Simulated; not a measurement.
# SiP₂H (doublet): PBE, r2SCAN, PBE0, B3LYP, BHLYP over vertical spin and charge gaps and displaced geometries, cc-pVDZ, part 2 of 3

Gaussian basis; cc-pVDZ, all electrons in the functionals.

**12. r2SCAN, displaced geometry v1**

in.yaml reads:

```yaml
crystal:
  periodic: [false, false, false]
  atoms:
    - {symbol: P, position_ang: [-0.013640, -0.066666, 1.964339]}
    - {symbol: P, position_ang: [-0.014473, 0.132940, 0.050327]}
    - {symbol: Si, position_ang: [0.033491, -0.121079, -2.142117]}
    - {symbol: H, position_ang: [-0.069286, 1.337208, -2.221735]}
basis:
  gaussian: {orbitals: cc-pVDZ}
magnetization: {spin_polarized: true, initial_magnetization: 1}
hamiltonian: {xc: {name: r2SCAN}}
```

Started as:

```sh
> dft run in.yaml --threads 1 --pin off --events-out ev --progress --plain --max-ram 2393MiB
```

Output, cut to the lines that bear on the results:

```text
Functional definition: r2SCAN
  name "r2SCAN"
  cite "Furness, Kaplan, Ning, Perdew & Sun, J. Phys. Chem. Lett. 11, 8208 (2020) doi:10.1021/acs.jpclett.0c02405"
  cite "Furness, Kaplan, Ning, Perdew & Sun, J. Phys. Chem. Lett. 11, 9248 (2020) doi:10.1021/acs.jpclett.0c03077"
  parent r2scan
[...]
613 factors; integrals over basis functions are off by at most 1.4e-3 eV
[...]
mean field -26466.99898325 eV, -972.6442726581 hartree, gradient 6.0e-5 eV, S^2 0.778706; 3 other end points of the search recorded, 0 dependent functions left out
reference -26466.99899278 eV, -972.6442730083 hartree; 23, 22 occupied and 36, 37 virtual orbitals, 613 factors
Total energy: -26466.99899278 eV, -972.6442730083 hartree
```

Wall time 7.5 s (1 thread of Arm Neoverse V1, shared host).

From the report: ⟨S²⟩ of the determinant 0.779 (pure doublet: 0.75).

From charge 0, doublet: +3.3 kJ/mol.

**13. r2SCAN, displaced geometry v2**

in.yaml reads:

```yaml
crystal:
  periodic: [false, false, false]
  atoms:
    - {symbol: P, position_ang: [0.083376, -0.053611, 1.938456]}
    - {symbol: P, position_ang: [-0.081498, 0.170512, 0.047191]}
    - {symbol: Si, position_ang: [-0.004878, -0.175241, -2.110820]}
    - {symbol: H, position_ang: [0.078231, 1.290591, -2.202026]}
basis:
  gaussian: {orbitals: cc-pVDZ}
magnetization: {spin_polarized: true, initial_magnetization: 1}
hamiltonian: {xc: {name: r2SCAN}}
```

The command is unchanged.

Output, cut to the lines that bear on the results:

```text
Functional definition: r2SCAN
  name "r2SCAN"
  cite "Furness, Kaplan, Ning, Perdew & Sun, J. Phys. Chem. Lett. 11, 8208 (2020) doi:10.1021/acs.jpclett.0c02405"
  cite "Furness, Kaplan, Ning, Perdew & Sun, J. Phys. Chem. Lett. 11, 9248 (2020) doi:10.1021/acs.jpclett.0c03077"
  parent r2scan
[...]
613 factors; integrals over basis functions are off by at most 1.4e-3 eV
[...]
mean field -26466.98856070 eV, -972.6438896366 hartree, gradient 6.4e-5 eV, S^2 0.778423; 3 other end points of the search recorded, 0 dependent functions left out
reference -26466.98857015 eV, -972.6438899837 hartree; 23, 22 occupied and 36, 37 virtual orbitals, 613 factors
Total energy: -26466.98857015 eV, -972.6438899837 hartree
```

Wall time 7 s (1 thread of Arm Neoverse V1, shared host).

From the report: ⟨S²⟩ of the determinant 0.778 (pure doublet: 0.75).

From charge 0, doublet: +4.3 kJ/mol.

**14. PBE0, charge 0, doublet**

in.yaml reads:

```yaml
crystal:
  periodic: [false, false, false]
  atoms:
    - {symbol: P, position_ang: [0.000000, -0.059059, 1.943693]}
    - {symbol: P, position_ang: [0.000000, 0.156690, 0.040834]}
    - {symbol: Si, position_ang: [0.000000, -0.156639, -2.108997]}
    - {symbol: H, position_ang: [0.000000, 1.364462, -2.218417]}
basis:
  gaussian: {orbitals: cc-pVDZ}
magnetization: {spin_polarized: true, initial_magnetization: 1}
hamiltonian: {xc: {name: PBE0}}
output: {orbitals: {seedname: orbitals}}
```

The command is unchanged.

Output, cut to the lines that bear on the results:

```text
Functional definition: PBE0
  name "PBE0"
  cite "Adamo & Barone, J. Chem. Phys. 110, 6158 (1999) doi:10.1063/1.478522"
  cite "Perdew, Burke & Ernzerhof, Phys. Rev. Lett. 77, 3865 (1996) doi:10.1103/PhysRevLett.77.3865"
  parent pbe
[...]
614 factors; integrals over basis functions are off by at most 1.3e-3 eV
[...]
mean field -26458.72920487 eV, -972.3403639080 hartree, gradient 3.6e-5 eV, S^2 0.784639; 2 other end points of the search recorded, 0 dependent functions left out
reference -26458.72922905 eV, -972.3403647968 hartree; 23, 22 occupied and 36, 37 virtual orbitals, 614 factors
Total energy: -26458.72922905 eV, -972.3403647968 hartree
```

It took 4.1 s on 1 thread of Arm Neoverse V1, shared host.

From the report: ⟨S²⟩ of the determinant 0.785 (pure doublet: 0.75).

**15. PBE0, charge 0, quartet**

Edit in.yaml of step 14 so:

```diff
@@ -9,4 +9,4 @@
   gaussian: {orbitals: cc-pVDZ}
-magnetization: {spin_polarized: true, initial_magnetization: 1}
+magnetization: {spin_polarized: true, initial_magnetization: 3}
 hamiltonian: {xc: {name: PBE0}}
-output: {orbitals: {seedname: orbitals}}
+output: {forces: true, orbitals: {seedname: orbitals}}
```

Launched as before.

Output:

```text
Functional definition: PBE0
  name "PBE0"
  cite "Adamo & Barone, J. Chem. Phys. 110, 6158 (1999) doi:10.1063/1.478522"
  cite "Perdew, Burke & Ernzerhof, Phys. Rev. Lett. 77, 3865 (1996) doi:10.1103/PhysRevLett.77.3865"
  parent pbe
  parameter a = 0.25
  parameter kappa = 0.804
  parameter beta = 0.06672455060314922
  exchange = (1 - a)*pbe_x(kappa = kappa, mu = beta*pi^2/3) + a*exact_x
  correlation = pbe_c(beta = beta)
614 factors; integrals over basis functions are off by at most 1.3e-3 eV
mean field evaluation 1: about -26455.1452 eV, gradient 1.1e1 eV
mean field evaluation 2: about -26449.8418 eV, gradient 2.7e1 eV
mean field evaluation 4: about -26456.3120 eV, gradient 3.1e0 eV
mean field evaluation 8: about -26456.5180 eV, gradient 3.6e-1 eV
mean field evaluation 16: about -26456.5199 eV, gradient 3.9e-3 eV
mean field evaluation 32: about -26455.9183 eV, gradient 3.5e0 eV
mean field -26456.51989360 eV, -972.2591732165 hartree, gradient 3.3e-5 eV, S^2 3.785339; 5 other end points of the search recorded, 0 dependent functions left out
the calculation of the forces begins
reference -26456.51991870 eV, -972.2591741388 hartree; 24, 21 occupied and 35, 38 virtual orbitals, 614 factors
Total energy: -26456.51991870 eV, -972.2591741388 hartree
Atom 0 at     0.000000    -0.059059     1.943693 Å, force     0.000000    -1.104511     4.326776 eV/Å
Atom 1 at     0.000000     0.156690     0.040834 Å, force    -0.000000     1.261683    -4.353640 eV/Å
Atom 2 at     0.000000    -0.156639    -2.108997 Å, force    -0.000000    -0.202933     0.570504 eV/Å
Atom 3 at     0.000000     1.364462    -2.218417 Å, force     0.000000     0.045762    -0.543640 eV/Å
Dipole moment:    -0.000000    -0.047840    -0.225371 e Å
```

Wall time 5.5 s (1 thread of Arm Neoverse V1, shared host).

From the report: ⟨S²⟩ of the determinant 3.785 (pure quartet: 3.75).

From charge 0, doublet: +213.2 kJ/mol.

**16. PBE0, charge 1, singlet**

Edit in.yaml of step 15 so:

```diff
@@ -9,4 +9,5 @@
   gaussian: {orbitals: cc-pVDZ}
-magnetization: {spin_polarized: true, initial_magnetization: 3}
+total_charge: 1
+magnetization: {spin_polarized: true, initial_magnetization: 0}
 hamiltonian: {xc: {name: PBE0}}
-output: {forces: true, orbitals: {seedname: orbitals}}
+output: {orbitals: {seedname: orbitals}}
```

The command is unchanged.

Output, cut to the lines that bear on the results:

```text
Functional definition: PBE0
  name "PBE0"
  cite "Adamo & Barone, J. Chem. Phys. 110, 6158 (1999) doi:10.1063/1.478522"
  cite "Perdew, Burke & Ernzerhof, Phys. Rev. Lett. 77, 3865 (1996) doi:10.1103/PhysRevLett.77.3865"
  parent pbe
[...]
614 factors; integrals over basis functions are off by at most 1.3e-3 eV
[...]
mean field -26450.73545898 eV, -972.0465991652 hartree, gradient 1.4e-5 eV, S^2 0.000000; 3 other end points of the search recorded, 0 dependent functions left out
reference -26450.73548121 eV, -972.0465999821 hartree; 22, 22 occupied and 37, 37 virtual orbitals, 614 factors
Total energy: -26450.73548121 eV, -972.0465999821 hartree
```

Wall time 5.5 s (1 thread of Arm Neoverse V1, shared host).

From the report: ⟨S²⟩ of the determinant 0.000 (pure singlet: 0.00).

From charge 0, doublet: +771.3 kJ/mol.

Orbitals, density, ELF and potential are computed afterwards from the orbital file.

Frontier orbitals at PBE0/cc-pVDZ (alpha spin), with the share of their density that lies nearest to each atom:

| orbital | energy (eV) | lies on |
| --- | --- | --- |
| HOMO-1 | -14.15 | P2 57 %; P1 36 % |
| HOMO | -12.87 | Si3 40 %; P1 33 %; H4 14 % |
| LUMO | -9.87 | P1 40 %; Si3 39 %; P2 15 % |

ELF in a plane through or near 4 of the atoms.

Ten even steps from ' ' (0.00) to '@' (1.00):
```
                ........                                
              ::==**++==..                              
            ++%%@@@@@@%%==..                            
          ::%%@@@@@@@@@@**::                            
        ..++@@@@@@@@@@@@##==......::--------::..        
        ::**@@@@@@####%%##++::::--====++++++++==..      
        ..++@@@@==--++::####**++**########%%%%##==..    
        ..==##%%..****--++%%##++++##%%##%%%%@@%%**::    
          ::++##::**##::**%%==::::##%%**==++@@@@%%--..  
          ..==####....::##%%--##++++##..##==**@@@@++..  
          ..**%%@@@@%%++##%%::**--++##::==##**@@@@++::  
          --%%@@@@@@@@++==##==::--####::::--@@@@@@==..  
          ==@@@@@@@@@@++--**######%%####**##@@@@%%--..  
          ==@@@@@@@@@@==..==**######**##%%@@@@%%**::    
          ..##@@@@@@%%..  ..--==++==++**######**--      
            --**%%%%++      ..::------==++++++--..      
                ....              ............          
                                                        
                                                        
                                                        
```
The map spans 10.3 Å across and 6.7 Å up, centred on the molecule. Atoms in the plane (x, y in Å): P1 (2.6, -0.1), P2 (0.6, 0.0), Si3 (-1.4, 0.8), H4 (-1.8, -0.7).

On the surface of density 0.002 e/bohr³ the electrostatic potential runs from 4.52 to 7.30 V.

**17. PBE0, charge 1, triplet**

Edit in.yaml of step 16 so:

```diff
@@ -10,3 +10,3 @@
 total_charge: 1
-magnetization: {spin_polarized: true, initial_magnetization: 0}
+magnetization: {spin_polarized: true, initial_magnetization: 2}
 hamiltonian: {xc: {name: PBE0}}
```

Launched as before.

Output, cut to the lines that bear on the results:

```text
Functional definition: PBE0
  name "PBE0"
  cite "Adamo & Barone, J. Chem. Phys. 110, 6158 (1999) doi:10.1063/1.478522"
  cite "Perdew, Burke & Ernzerhof, Phys. Rev. Lett. 77, 3865 (1996) doi:10.1103/PhysRevLett.77.3865"
  parent pbe
[...]
614 factors; integrals over basis functions are off by at most 1.3e-3 eV
[...]
mean field -26449.76051590 eV, -972.0107706676 hartree, gradient 2.4e-5 eV, S^2 2.119141; 0 other end points of the search recorded, 0 dependent functions left out
reference -26449.76053897 eV, -972.0107715155 hartree; 23, 21 occupied and 36, 38 virtual orbitals, 614 factors
Total energy: -26449.76053897 eV, -972.0107715155 hartree
```

It took 3.7 s on 1 thread of Arm Neoverse V1, shared host.

From the report: ⟨S²⟩ of the determinant 2.119 (pure triplet: 2.00).

From charge 0, doublet: +865.3 kJ/mol.

**18. PBE0, displaced geometry v1**

in.yaml reads:

```yaml
crystal:
  periodic: [false, false, false]
  atoms:
    - {symbol: P, position_ang: [-0.013640, -0.066666, 1.964339]}
    - {symbol: P, position_ang: [-0.014473, 0.132940, 0.050327]}
    - {symbol: Si, position_ang: [0.033491, -0.121079, -2.142117]}
    - {symbol: H, position_ang: [-0.069286, 1.337208, -2.221735]}
basis:
  gaussian: {orbitals: cc-pVDZ}
magnetization: {spin_polarized: true, initial_magnetization: 1}
hamiltonian: {xc: {name: PBE0}}
output: {orbitals: {seedname: orbitals}}
```

The command is unchanged.

Output, cut to the lines that bear on the results:

```text
Functional definition: PBE0
  name "PBE0"
  cite "Adamo & Barone, J. Chem. Phys. 110, 6158 (1999) doi:10.1063/1.478522"
  cite "Perdew, Burke & Ernzerhof, Phys. Rev. Lett. 77, 3865 (1996) doi:10.1103/PhysRevLett.77.3865"
  parent pbe
[...]
613 factors; integrals over basis functions are off by at most 1.4e-3 eV
[...]
mean field -26458.69117633 eV, -972.3389663850 hartree, gradient 3.4e-5 eV, S^2 0.785477; 2 other end points of the search recorded, 0 dependent functions left out
reference -26458.69120050 eV, -972.3389672733 hartree; 23, 22 occupied and 36, 37 virtual orbitals, 613 factors
Total energy: -26458.69120050 eV, -972.3389672733 hartree
```

It took 3.8 s on 1 thread of Arm Neoverse V1, shared host.

From the report: ⟨S²⟩ of the determinant 0.785 (pure doublet: 0.75).

From charge 0, doublet: +3.7 kJ/mol.

**19. PBE0, displaced geometry v2**

in.yaml reads:

```yaml
crystal:
  periodic: [false, false, false]
  atoms:
    - {symbol: P, position_ang: [0.083376, -0.053611, 1.938456]}
    - {symbol: P, position_ang: [-0.081498, 0.170512, 0.047191]}
    - {symbol: Si, position_ang: [-0.004878, -0.175241, -2.110820]}
    - {symbol: H, position_ang: [0.078231, 1.290591, -2.202026]}
basis:
  gaussian: {orbitals: cc-pVDZ}
magnetization: {spin_polarized: true, initial_magnetization: 1}
hamiltonian: {xc: {name: PBE0}}
output: {orbitals: {seedname: orbitals}}
```

Same command.

Output, cut to the lines that bear on the results:

```text
Functional definition: PBE0
  name "PBE0"
  cite "Adamo & Barone, J. Chem. Phys. 110, 6158 (1999) doi:10.1063/1.478522"
  cite "Perdew, Burke & Ernzerhof, Phys. Rev. Lett. 77, 3865 (1996) doi:10.1103/PhysRevLett.77.3865"
  parent pbe
[...]
613 factors; integrals over basis functions are off by at most 1.4e-3 eV
[...]
mean field -26458.68553850 eV, -972.3387591985 hartree, gradient 7.5e-5 eV, S^2 0.784684; 2 other end points of the search recorded, 0 dependent functions left out
reference -26458.68556248 eV, -972.3387600799 hartree; 23, 22 occupied and 36, 37 virtual orbitals, 613 factors
Total energy: -26458.68556248 eV, -972.3387600799 hartree
```

It took 4 s on 1 thread of Arm Neoverse V1, shared host.

From the report: ⟨S²⟩ of the determinant 0.785 (pure doublet: 0.75).

From charge 0, doublet: +4.2 kJ/mol.

**20. B3LYP, charge 0, doublet**

in.yaml reads:

```yaml
crystal:
  periodic: [false, false, false]
  atoms:
    - {symbol: P, position_ang: [0.000000, -0.059059, 1.943693]}
    - {symbol: P, position_ang: [0.000000, 0.156690, 0.040834]}
    - {symbol: Si, position_ang: [0.000000, -0.156639, -2.108997]}
    - {symbol: H, position_ang: [0.000000, 1.364462, -2.218417]}
basis:
  gaussian: {orbitals: cc-pVDZ}
magnetization: {spin_polarized: true, initial_magnetization: 1}
hamiltonian: {xc: {name: B3LYP}}
```

Launched as before.

Output, cut to the lines that bear on the results:

```text
Functional definition: B3LYP
  name "B3LYP"
  cite "Stephens, Devlin, Chabalowski & Frisch, J. Phys. Chem. 98, 11623 (1994) doi:10.1021/j100096a001"
  cite "Becke, Phys. Rev. A 38, 3098 (1988) doi:10.1103/PhysRevA.38.3098"
  cite "Lee, Yang & Parr, Phys. Rev. B 37, 785 (1988) doi:10.1103/PhysRevB.37.785"
  cite "Vosko, Wilk & Nusair, Can. J. Phys. 58, 1200 (1980) doi:10.1139/p80-159"
[...]
614 factors; integrals over basis functions are off by at most 1.3e-3 eV
[...]
mean field -26470.49345474 eV, -972.7726921168 hartree, gradient 3.8e-5 eV, S^2 0.772012; 2 other end points of the search recorded, 0 dependent functions left out
reference -26470.49368899 eV, -972.7727007254 hartree; 23, 22 occupied and 36, 37 virtual orbitals, 614 factors
Total energy: -26470.49368899 eV, -972.7727007254 hartree
```

Run time: 3.7 s. Hardware: 1 thread of Arm Neoverse V1, shared host.

From the report: ⟨S²⟩ of the determinant 0.772 (pure doublet: 0.75).

[end of part 2 of 3]
